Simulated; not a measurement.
# SiPHO (singlet): one geometry, many settings at a displaced geometry (v1), part 2 of 2

Gaussian basis; the settings change from run to run. Earlier steps stand in the parts before.

### Step 10. CCSD(T) on UHF/cc-pVDZ

Contents of in.yaml:

```yaml
crystal:
  periodic: [false, false, false]
  atoms:
    - {symbol: O, position_ang: [0.064004, 1.032225, 0.357897]}
    - {symbol: P, position_ang: [-0.030630, -0.422387, 0.961215]}
    - {symbol: Si, position_ang: [-0.049225, -0.097593, -1.227737]}
    - {symbol: H, position_ang: [1.296928, -0.685669, -1.008942]}
basis:
  gaussian: {orbitals: cc-pVDZ}
magnetization: {spin_polarized: true, initial_magnetization: 0}
correlation: {method: ccsd_t, electrons: outside_noble_gas, diis_vectors: 1}
```

The run is started by

```sh
$ dft run in.yaml --threads 1 --pin off --events-out ev --progress --plain --max-ram 2393MiB
```

Log:

```text
Functional definition: HF
  name "HF"
  cite "Fock, Z. Phys. 61, 126 (1930) doi:10.1007/BF01340294"
  parent pbe
  exchange = exact_x
  correlation = 0
546 factors; integrals over basis functions are off by at most 1.1e-3 eV
mean field evaluation 1: about -19182.2811 eV, gradient 2.3e1 eV
mean field evaluation 2: about -19182.2901 eV, gradient 2.3e1 eV
mean field evaluation 4: about -19184.7474 eV, gradient 2.0e0 eV
mean field evaluation 8: about -19184.8443 eV, gradient 1.4e-1 eV
mean field evaluation 16: about -19184.9197 eV, gradient 1.9e-1 eV
mean field evaluation 32: about -19184.8452 eV, gradient 1.6e-2 eV
mean field evaluation 64: about -19180.9281 eV, gradient 7.0e0 eV
mean field evaluation 96: about -19179.8468 eV, gradient 1.2e1 eV
mean field evaluation 128: about -19184.3507 eV, gradient 1.1e-2 eV
mean field evaluation 160: about -19184.5289 eV, gradient 7.2e-1 eV
mean field evaluation 192: about -19183.8046 eV, gradient 2.5e0 eV
mean field evaluation 224: about -19184.3507 eV, gradient 1.8e-4 eV
mean field evaluation 256: about -19184.3487 eV, gradient 1.8e-1 eV
mean field evaluation 288: about -19183.4330 eV, gradient 1.2e0 eV
mean field evaluation 320: about -19183.7752 eV, gradient 1.7e0 eV
mean field evaluation 352: about -19184.3507 eV, gradient 2.6e-4 eV
mean field -19184.92108698 eV, -705.0328459401 hartree, gradient 2.1e-6 eV, S^2 0.466986; 12 other end points of the search recorded, 0 dependent functions left out
determinant -19184.92108698 eV, -705.0328459401 hartree, with singles and doubles -19195.99220570 eV, -705.4397020486 hartree
determinant -19184.35073166 eV, -705.0118857686 hartree, with singles and doubles -19194.92876507 eV, -705.4006213261 hartree
determinant -19184.84522619 eV, -705.0300581074 hartree, with singles and doubles -19196.09750244 eV, -705.4435716324 hartree
11 core orbitals not correlated: weight in the atoms' cores, before any rotation towards them, 1.000 or more for the frozen orbitals, at most 0.000 for the correlated occupied ones
reference -19184.92108698 eV, -705.0328459401 hartree; 8, 8 occupied and 36, 36 virtual orbitals, 546 factors
second order -10.18825030 eV of doubles, -0.00000000 eV of singles
cycle   1  -11.07879719 eV  change   -7.7e-3 eV  update   1.6e-2
cycle   2  -11.09367061 eV  change   -1.5e-2 eV  update   1.5e-2
cycle   3  -11.10764841 eV  change   -1.4e-2 eV  update   1.1e-2
cycle   4  -11.12178768 eV  change   -1.4e-2 eV  update   8.2e-3
cycle   5  -11.12759393 eV  change   -5.8e-3 eV  update   5.6e-3
cycle   6  -11.13011177 eV  change   -2.5e-3 eV  update   5.0e-3
cycle   7  -11.13423994 eV  change   -4.1e-3 eV  update   4.3e-3
cycle   8  -11.13799634 eV  change   -3.8e-3 eV  update   4.0e-3
cycle   9  -11.14277456 eV  change   -4.8e-3 eV  update   3.2e-3
cycle  10  -11.14294759 eV  change   -1.7e-4 eV  update   2.8e-3
cycle  11  -11.14491550 eV  change   -2.0e-3 eV  update   2.4e-3
cycle  12  -11.14519676 eV  change   -2.8e-4 eV  update   2.2e-3
cycle  13  -11.14757980 eV  change   -2.4e-3 eV  update   2.0e-3
cycle  14  -11.14803745 eV  change   -4.6e-4 eV  update   1.8e-3
cycle  15  -11.15008916 eV  change   -2.1e-3 eV  update   1.5e-3
cycle  16  -11.14981975 eV  change    2.7e-4 eV  update   1.4e-3
cycle  17  -11.15095415 eV  change   -1.1e-3 eV  update   1.2e-3
cycle  18  -11.15120247 eV  change   -2.5e-4 eV  update   1.1e-3
cycle  19  -11.15281181 eV  change   -1.6e-3 eV  update   9.5e-4
cycle  20  -11.15256025 eV  change    2.5e-4 eV  update   8.4e-4
cycle  21  -11.15334688 eV  change   -7.9e-4 eV  update   7.2e-4
cycle  22  -11.15334874 eV  change   -1.9e-6 eV  update   6.8e-4
cycle  23  -11.15419948 eV  change   -8.5e-4 eV  update   6.0e-4
cycle  24  -11.15419675 eV  change    2.7e-6 eV  update   5.4e-4
cycle  25  -11.15485477 eV  change   -6.6e-4 eV  update   4.5e-4
cycle  26  -11.15475329 eV  change    1.0e-4 eV  update   4.1e-4
cycle  27  -11.15514002 eV  change   -3.9e-4 eV  update   3.7e-4
cycle  28  -11.15519409 eV  change   -5.4e-5 eV  update   3.4e-4
cycle  29  -11.15569877 eV  change   -5.0e-4 eV  update   2.9e-4
cycle  30  -11.15559950 eV  change    9.9e-5 eV  update   2.5e-4
cycle  31  -11.15583779 eV  change   -2.4e-4 eV  update   2.2e-4
cycle  32  -11.15584458 eV  change   -6.8e-6 eV  update   2.1e-4
cycle  33  -11.15613140 eV  change   -2.9e-4 eV  update   1.8e-4
cycle  34  -11.15610857 eV  change    2.3e-5 eV  update   1.6e-4
cycle  35  -11.15629709 eV  change   -1.9e-4 eV  update   1.4e-4
cycle  36  -11.15627352 eV  change    2.4e-5 eV  update   1.3e-4
cycle  37  -11.15640213 eV  change   -1.3e-4 eV  update   1.1e-4
cycle  38  -11.15641579 eV  change   -1.4e-5 eV  update   1.0e-4
cycle  39  -11.15656529 eV  change   -1.5e-4 eV  update   8.7e-5
cycle  40  -11.15653480 eV  change    3.0e-5 eV  update   7.7e-5
cycle  41  -11.15660545 eV  change   -7.1e-5 eV  update   6.8e-5
cycle  42  -11.15661027 eV  change   -4.8e-6 eV  update   6.3e-5
cycle  43  -11.15670373 eV  change   -9.3e-5 eV  update   5.6e-5
cycle  44  -11.15669125 eV  change    1.2e-5 eV  update   4.9e-5
cycle  45  -11.15674417 eV  change   -5.3e-5 eV  update   4.2e-5
cycle  46  -11.15673973 eV  change    4.4e-6 eV  update   3.8e-5
cycle  47  -11.15678307 eV  change   -4.3e-5 eV  update   3.5e-5
cycle  48  -11.15678554 eV  change   -2.5e-6 eV  update   3.1e-5
cycle  49  -11.15682827 eV  change   -4.3e-5 eV  update   2.6e-5
cycle  50  -11.15682000 eV  change    8.3e-6 eV  update   2.3e-5
cycle  51  -11.15684130 eV  change   -2.1e-5 eV  update   2.1e-5
cycle  52  -11.15684356 eV  change   -2.3e-6 eV  update   1.9e-5
cycle  53  -11.15687244 eV  change   -2.9e-5 eV  update   1.7e-5
cycle  54  -11.15686761 eV  change    4.8e-6 eV  update   1.5e-5
cycle  55  -11.15688249 eV  change   -1.5e-5 eV  update   1.3e-5
cycle  56  -11.15688183 eV  change    6.7e-7 eV  update   1.2e-5
cycle  57  -11.15689656 eV  change   -1.5e-5 eV  update   1.1e-5
cycle  58  -11.15689626 eV  change    3.0e-7 eV  update   9.4e-6
cycle  59  -11.15690824 eV  change   -1.2e-5 eV  update   7.9e-6
cycle  60  -11.15690620 eV  change    2.0e-6 eV  update   7.2e-6
cycle  61  -11.15691312 eV  change   -6.9e-6 eV  update   6.4e-6
cycle  62  -11.15691382 eV  change   -7.0e-7 eV  update   5.9e-6
cycle  63  -11.15692266 eV  change   -8.8e-6 eV  update   5.1e-6
cycle  64  -11.15692088 eV  change    1.8e-6 eV  update   4.5e-6
cycle  65  -11.15692525 eV  change   -4.4e-6 eV  update   3.9e-6
cycle  66  -11.15692518 eV  change    7.3e-8 eV  update   3.6e-6
perturbative correction -0.49696090 eV, -0.0182629763 hartree
Total energy: -19196.57497306 eV, -705.4611183542 hartree
```

Run time: 13 s. Hardware: 1 thread of Arm Neoverse V2, shared host.

From the report: ⟨S²⟩ of the determinant 0.467 (pure singlet: 0.00); correlation -11.6539 eV; T1 0.080; largest double amplitude 0.07.

### Step 11. All runs side by side

 † marks a result that the program doubts.

```csv
level,correlated,functions,energy (eV),time
MP2 on RHF/6-31G*,all,55,-19194.5556,0.48 s
CCSDT on RHF/STO-3G,outside noble gas,24,-18966.3987,0.33 s
MP2 on RHF/def2-mTZVP (beside a point charge),outside noble gas,71,-19196.5562,0.78 s
HF/def2-SVP,,55,-19177.5985,0.39 s
"NEVPT4(SD)(6,3)/STO-3G †",all,24,-18966.1165,0.39 s
MP2 on UHF/cc-pVDZ,outside noble gas,55,-19195.1054,1.4 s
MP2 on RHF/cc-pVDZ,outside noble gas,55,-19195.3573,1.2 s
CCSDT(Q) on RHF/6-31G (beside a point charge),outside noble gas,37,-19187.6434,5.5 s
CCSD(T) on UHF/cc-pVDZ,outside noble gas,55,-19196.5750,13 s
```

### Step 12. Results

This closing draws on all 2 parts.

```
quantity                         value
    runs                             9
quickest   CCSDT on RHF/STO-3G, 0.33 s
 slowest  CCSD(T) on UHF/cc-pVDZ, 13 s
```

Total energies in different bases, with other cores or another treatment of relativity can't be set against each other. CCSD(T) on UHF/cc-pVDZ took 38 times as long as CCSDT on RHF/STO-3G; the jobs differ in more than the method.
